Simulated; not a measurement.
In DFT-LDA with PAW potentials, SnS in the orthorhombic phase (Pnma; Sn on 4c, S on 4c) relaxes to a = 10.987 Å, b = 3.953 Å, c = 4.187 Å. Its formation energy from the elements is -48 kJ/mol-atom, with no fitted shifts.

The Kohn–Sham gap is 0.51 eV (indirect). The screened hybrid HSE06 puts the gap at 0.83 eV. Gap from LDA with spin–orbit coupling: 0.48 eV. The electron mass is 0.072, 0.17, 3.2 mₑ (principal values). The hole mass is 0.13, 0.13, 1.6 mₑ (principal values).

An equation-of-state fit gives a bulk modulus of 42.5 GPa. The elastic constants imply a Debye temperature near 258 K. Bader charges are Sn +0.92, S -0.92 e.

Measured, for comparison: gap (eV) 1.08 [compiled measured gap; temperature not stated; as given in Manish Kothakonda, Aaron D. Kaplan, Eric B. Isaacs et al., ACS Materials Au (2022), arXiv:2208.02841] against 0.51 (0.48 with spin–orbit coupling); HSE06 0.83. The calculation is for a static lattice.

The LDA relaxation kept the symmetry of its start. A crystal of weakly bound layers computed without a dispersion correction: the cell and the soft elastic constants depend strongly on that. The references are the lowest solids computed at this level, not always the standard phases. Spin–orbit coupling is left out wherever it is not named.

Potentials: the later of the program's two PAW sets.
